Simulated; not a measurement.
# C₄H₈S: single points with varied inputs, part 2 of 2

Gaussian basis; the settings change from run to run. Earlier steps stand in the parts before.

## 6. CCSD/6-31++G**

Options: multiplicity 3, density fitting with def2-universal-jkfit, finite nuclei, the search for lower states set to full.

in.yaml

```yaml
crystal:
  periodic: [false, false, false]
  atoms:
    - {symbol: C, position_ang: [-0.382764, 0.819193, 0.512448]}
    - {symbol: C, position_ang: [0.118222, -0.573967, 0.858324]}
    - {symbol: C, position_ang: [1.070278, -0.975042, -0.256962]}
    - {symbol: S, position_ang: [0.346881, -0.321178, -1.796635]}
    - {symbol: C, position_ang: [-0.840010, 0.761596, -0.936243]}
    - {symbol: H, position_ang: [-1.193087, 1.143706, 1.170816]}
    - {symbol: H, position_ang: [0.435491, 1.539165, 0.611939]}
    - {symbol: H, position_ang: [-0.725438, -1.270387, 0.890477]}
    - {symbol: H, position_ang: [0.613498, -0.606467, 1.832504]}
    - {symbol: H, position_ang: [2.059822, -0.537120, -0.108671]}
    - {symbol: H, position_ang: [1.181049, -2.056169, -0.345314]}
    - {symbol: H, position_ang: [-0.841633, 1.741318, -1.414840]}
    - {symbol: H, position_ang: [-1.842310, 0.335329, -1.017842]}
basis:
  gaussian: {orbitals: "6-31++G**", fitting: {mean_field: def2-universal-jkfit}, nuclear_model: gaussian}
magnetization: {spin_polarized: true, initial_magnetization: 2}
hamiltonian: {xc: {name: HF}}
correlation: {method: ccsd}
scf: {lower_state_search: full}
```

Run with:

```bash
$ dft run in.yaml --threads 4 --pin off --events-out ev --progress --plain --max-ram 10444MiB
```

The log of the run, shortened:

```text
Functional definition: HF
  name "HF"
  cite "Fock, Z. Phys. 61, 126 (1930) doi:10.1007/BF01340294"
  parent pbe
[...]
572 factors; integrals over basis functions are off by at most 2.0e-1 eV
[...]
mean field -15060.93159625 eV, -553.4790274962 hartree, gradient 2.0e-6 eV, S^2 2.015485; 20 other end points of the search recorded, 0 dependent functions left out
determinant -15060.93159625 eV, -553.4790274962 hartree, with singles and doubles -15081.47991261 eV, -554.2341641942 hartree
determinant -15060.79195450 eV, -553.4738957565 hartree, with singles and doubles -15081.22593727 eV, -554.2248307725 hartree
determinant -15060.30231907 eV, -553.4559019862 hartree, with singles and doubles -15080.61853299 eV, -554.2025090770 hartree
determinant -15059.38060712 eV, -553.4220296969 hartree, with singles and doubles -15079.66761394 eV, -554.1675634463 hartree
determinant -15058.78371156 eV, -553.4000941895 hartree, with singles and doubles -15079.31460697 eV, -554.1545906796 hartree
determinant -15058.13246971 eV, -553.3761614932 hartree, with singles and doubles -15078.62881879 eV, -554.1293884288 hartree
determinant -15057.64002720 eV, -553.3580645648 hartree, with singles and doubles -15078.03774127 eV, -554.1076667308 hartree
determinant -15060.93159625 eV, -553.4790274962 hartree, with singles and doubles -15081.44869771 eV, -554.2330170679 hartree
determinant -15060.79195450 eV, -553.4738957565 hartree, with singles and doubles -15081.20298174 eV, -554.2239871725 hartree
9 core orbitals not correlated: weight in the atoms' cores, before any rotation towards them, 1.000 or more for the frozen orbitals, at most 0.000 for the correlated occupied ones
reference -15060.93159625 eV, -553.4790274962 hartree; 16, 14 occupied and 122, 124 virtual orbitals, 572 factors
second order -18.92605400 eV of doubles, -0.00000000 eV of singles
cycle   1  -20.51710243 eV  change   -9.7e-7 eV  update   2.7e-6
Total energy: -15081.44869868 eV, -554.2330171035 hartree
```

Run time: 2.7 min. Hardware: 4 threads of Arm Neoverse V2, shared host; peak memory 2.5 GiB.

⟨S²⟩ 2.015, T1 0.017.

## 7. revPBE0/aug-cc-pVDZ

Options: charge +1, multiplicity 2, D3(BJ) with three-body dispersion.

Changes to in.yaml since step 6:

```diff
@@ -17,6 +17,6 @@
 basis:
-  gaussian: {orbitals: "6-31++G**", fitting: {mean_field: def2-universal-jkfit}, nuclear_model: gaussian}
-magnetization: {spin_polarized: true, initial_magnetization: 2}
-hamiltonian: {xc: {name: HF}}
-correlation: {method: ccsd}
-scf: {lower_state_search: full}
+  gaussian: {orbitals: aug-cc-pVDZ}
+total_charge: 1
+magnetization: {spin_polarized: true, initial_magnetization: 1}
+hamiltonian: {xc: {name: revPBE0}, dispersion: d3bjatm}
+output: {forces: true}
```

Launched as before.

The log of the run, shortened:

```text
Functional definition: revPBE0
  name "revPBE0"
  cite "Zhang & Yang, Phys. Rev. Lett. 80, 890 (1998) doi:10.1103/PhysRevLett.80.890"
  cite "Adamo & Barone, J. Chem. Phys. 110, 6158 (1999) doi:10.1063/1.478522"
  cite "Perdew, Burke & Ernzerhof, Phys. Rev. Lett. 77, 3865 (1996) doi:10.1103/PhysRevLett.77.3865"
[...]
1904 factors; integrals over basis functions are off by at most 7.0e-4 eV
[...]
mean field -15103.11336394 eV, -555.0291788669 hartree, gradient 4.4e-5 eV, S^2 0.755166; 0 other end points of the search recorded, 0 dependent functions left out
[...]
reference -15103.11343099 eV, -555.0291813307 hartree; 24, 23 occupied and 167, 168 virtual orbitals, 1904 factors
Total energy: -15103.81896779 eV, -555.0551093302 hartree
Atom 0 at    -0.382764     0.819193     0.512448 Å, force     0.272759    -0.069169     0.284396 eV/Å
[...]
Atom 3 at     0.346881    -0.321178    -1.796635 Å, force    -0.039953     0.036595     0.206567 eV/Å
Atom 4 at    -0.840010     0.761596    -0.936243 Å, force     0.332727     0.289832     0.393158 eV/Å
Atom 5 at    -1.193087     1.143706     1.170816 Å, force    -0.140986     0.023360    -0.028738 eV/Å
Atom 6 at     0.435491     1.539165     0.611939 Å, force     0.066617     0.157767     0.013733 eV/Å
Atom 7 at    -0.725438    -1.270387     0.890477 Å, force    -0.077153    -0.148038     0.040576 eV/Å
Atom 8 at     0.613498    -0.606467     1.832504 Å, force     0.140005    -0.022416     0.033694 eV/Å
Atom 9 at     2.059822    -0.537120    -0.108671 Å, force     0.347903     0.241083    -0.311574 eV/Å
Atom 10 at     1.181049    -2.056169    -0.345314 Å, force     0.161396    -0.272736    -0.326969 eV/Å
Atom 11 at    -0.841633     1.741318    -1.414840 Å, force    -0.014559     0.136602    -0.433951 eV/Å
Atom 12 at    -1.842310     0.335329    -1.017842 Å, force    -0.226624    -0.353476    -0.316139 eV/Å
Dipole moment:     0.010244    -0.009541    -0.053167 e Å
```

Wall time 7.5 s (4 threads of Arm Neoverse V2, shared host); peak memory 0.79 GiB.

Largest force 0.591 eV/Å, ⟨S²⟩ 0.755.

## 8. revPBE/6-31++G**

This run has charge -1, multiplicity 2, the search for lower states set to full.

Changes to in.yaml since step 7:

```diff
@@ -17,6 +17,7 @@
 basis:
-  gaussian: {orbitals: aug-cc-pVDZ}
-total_charge: 1
+  gaussian: {orbitals: "6-31++G**"}
+total_charge: -1
 magnetization: {spin_polarized: true, initial_magnetization: 1}
-hamiltonian: {xc: {name: revPBE0}, dispersion: d3bjatm}
+hamiltonian: {xc: {name: revPBE}}
+scf: {lower_state_search: full}
 output: {forces: true}
```

Same command.

The log of the run, shortened:

```text
Functional definition: revPBE
  name "revPBE"
  cite "Zhang & Yang, Phys. Rev. Lett. 80, 890 (1998) doi:10.1103/PhysRevLett.80.890"
  cite "Perdew, Burke & Ernzerhof, Phys. Rev. Lett. 77, 3865 (1996) doi:10.1103/PhysRevLett.77.3865"
[...]
1515 factors; their error is unknown
[...]
mean field -15110.18795434 eV, -555.2891652689 hartree, gradient 7.0e-6 eV, S^2 0.750096; 16 other end points of the search recorded, 0 dependent functions left out
[...]
reference -15110.18800653 eV, -555.2891671866 hartree; 25, 24 occupied and 122, 123 virtual orbitals, 1515 factors
Total energy: -15110.18800653 eV, -555.2891671866 hartree
Atom 0 at    -0.382764     0.819193     0.512448 Å, force    -0.009704     0.086684     0.113454 eV/Å
Atom 1 at     0.118222    -0.573967     0.858324 Å, force    -0.037427    -0.042968     0.131226 eV/Å
[...]
Atom 3 at     0.346881    -0.321178    -1.796635 Å, force     0.192060    -0.177887    -0.994636 eV/Å
Atom 4 at    -0.840010     0.761596    -0.936243 Å, force    -0.213418     0.131083    -0.044014 eV/Å
Atom 5 at    -1.193087     1.143706     1.170816 Å, force    -0.347632     0.176355     0.285656 eV/Å
Atom 6 at     0.435491     1.539165     0.611939 Å, force     0.263834     0.273360     0.074389 eV/Å
Atom 7 at    -0.725438    -1.270387     0.890477 Å, force    -0.290013    -0.249136     0.060940 eV/Å
Atom 8 at     0.613498    -0.606467     1.832504 Å, force     0.208901    -0.047775     0.433152 eV/Å
Atom 9 at     2.059822    -0.537120    -0.108671 Å, force     0.405159     0.142567     0.082892 eV/Å
Atom 10 at     1.181049    -2.056169    -0.345314 Å, force     0.083517    -0.520898     0.002742 eV/Å
Atom 11 at    -0.841633     1.741318    -1.414840 Å, force    -0.045183     0.485277    -0.201997 eV/Å
Atom 12 at    -1.842310     0.335329    -1.017842 Å, force    -0.415981    -0.132516    -0.026410 eV/Å
Dipole moment:     0.225314    -0.208572    -1.166292 e Å
```

Run time: 35 s. Hardware: 4 threads of Arm Neoverse V2, shared host.

Largest force 1.029 eV/Å, ⟨S²⟩ 0.750.

## 9. B97/def2-SVPD

Options: multiplicity 3, density fitting with cc-pVTZ-jkfit, high accuracy, the search for lower states set to off.

Changes to in.yaml since step 8:

```diff
@@ -17,7 +17,6 @@
 basis:
-  gaussian: {orbitals: "6-31++G**"}
-total_charge: -1
-magnetization: {spin_polarized: true, initial_magnetization: 1}
-hamiltonian: {xc: {name: revPBE}}
-scf: {lower_state_search: full}
-output: {forces: true}
+  gaussian: {orbitals: def2-SVPD, fitting: {mean_field: cc-pVTZ-jkfit}}
+magnetization: {spin_polarized: true, initial_magnetization: 2}
+hamiltonian: {xc: {name: B97}}
+accuracy: high
+scf: {lower_state_search: off}
```

The command is unchanged.

The log of the run, shortened:

```text
Functional definition: B97
  name "B97"
  cite "Becke, J. Chem. Phys. 107, 8554 (1997) doi:10.1063/1.475007"
[...]
      + integral(e_c_pw_opposite_spin*poly(b97_u_opposite, cos0, cos1, cos2))
[...]
677 factors; integrals over basis functions are off by at most 1.6e-1 eV
[...]
mean field -15100.25174678 eV, -554.9240163759 hartree, gradient 3.9e-8 eV, S^2 2.003707; 0 other end points of the search recorded, 0 dependent functions left out
reference -15100.25175165 eV, -554.9240165547 hartree; 25, 23 occupied and 146, 148 virtual orbitals, 677 factors
Total energy: -15100.25175165 eV, -554.9240165547 hartree
Checks for a lower state left out: stability, starts, cluster_reference, orbital_swaps, neighbouring_geometries, increment
```

Wall time 20 s (4 threads of Arm Neoverse V2, shared host).

⟨S²⟩ 2.004.

## 10. B3LYP/def2-SVPD

Options: D4 dispersion.

Changes to in.yaml since step 9:

```diff
@@ -17,6 +17,3 @@
 basis:
-  gaussian: {orbitals: def2-SVPD, fitting: {mean_field: cc-pVTZ-jkfit}}
-magnetization: {spin_polarized: true, initial_magnetization: 2}
-hamiltonian: {xc: {name: B97}}
-accuracy: high
-scf: {lower_state_search: off}
+  gaussian: {orbitals: def2-SVPD}
+hamiltonian: {xc: {name: B3LYP}, dispersion: d4}
```

Same command.

The log of the run:

```text
Functional definition: B3LYP
  name "B3LYP"
  cite "Stephens, Devlin, Chabalowski & Frisch, J. Phys. Chem. 98, 11623 (1994) doi:10.1021/j100096a001"
  cite "Becke, Phys. Rev. A 38, 3098 (1988) doi:10.1103/PhysRevA.38.3098"
  cite "Lee, Yang & Parr, Phys. Rev. B 37, 785 (1988) doi:10.1103/PhysRevB.37.785"
  cite "Vosko, Wilk & Nusair, Can. J. Phys. 58, 1200 (1980) doi:10.1139/p80-159"
  parameter a0 = 0.2
  parameter ax = 0.72
  parameter ac = 0.81
  exchange = (1 - a0 - ax)*slater_x + ax*b88_x + a0*exact_x
  correlation = (1 - ac)*vwn_rpa_c + ac*lyp_c
1463 factors; their error is unknown
mean field evaluation 1: about -15100.0303 eV, gradient 5.8e1 eV
mean field evaluation 2: about -15090.3907 eV, gradient 8.4e1 eV
mean field evaluation 4: about -15108.5051 eV, gradient 1.5e0 eV
mean field evaluation 8: about -15108.5297 eV, gradient 4.4e-2 eV
mean field -15108.52966355 eV, -555.2282242063 hartree, gradient 5.3e-5 eV, S^2 0.000000; 0 other end points of the search recorded, 0 dependent functions left out
reference -15108.52995987 eV, -555.2282350958 hartree; 24, 24 occupied and 147, 147 virtual orbitals, 1463 factors
Total energy: -15109.01631425 eV, -555.2461082894 hartree
```

Wall time 2 s (4 threads of Arm Neoverse V2, shared host).

## 11. The runs in one table

```
               level  charge  multiplicity  geometry  functions  energy (eV)     time
     wB97X/def2-TZVP       1             2   relaxed        209   -15106.655    5.5 s
    wB97X/cc-pVTZ-DK       0             1   relaxed        266   -15146.299    8.5 s
wB97M-V/ANO-RCC-VTZP       0             1    shaken        266   -15143.088  5.4 min
     r2SCANh/cc-pVTZ       0             3   relaxed        266   -15107.783    8.5 s
      CCSD/6-31++G**       0             3   relaxed        147   -15081.449  2.7 min
 revPBE0/aug-cc-pVDZ       1             2   relaxed        191   -15103.819    7.5 s
    revPBE/6-31++G**      -1             2   relaxed        147   -15110.188     35 s
       B97/def2-SVPD       0             3   relaxed        171   -15100.252     20 s
     B3LYP/def2-SVPD       0             1   relaxed        171   -15109.016      2 s
```

## 12. Outcome

What follows sums up all 2 parts.

```
                                         quantity                          value
                                             runs                              9
                                         quickest           B3LYP/def2-SVPD, 2 s
                                          slowest  wB97M-V/ANO-RCC-VTZP, 5.4 min
spread of total energies, same state and geometry                        37.3 eV
```

Run time spans a factor of 161, from B3LYP/def2-SVPD to wB97M-V/ANO-RCC-VTZP. The jobs differ in tasks and options as well as level. The totals spread over 37 eV; they can't be compared across methods or bases. Some of these runs are scalar-relativistic and others not, which shifts the totals of all-electron atoms past neon by eV; core potentials, where a basis has them, take the core out of the total altogether. At the PBE0-D4/def2-TZVP geometry and in the same state, runs without warnings or point charges leave forces up to 0.20 eV/Å (wB97X/cc-pVTZ-DK), against 8.1 eV/Å where the atoms were moved.
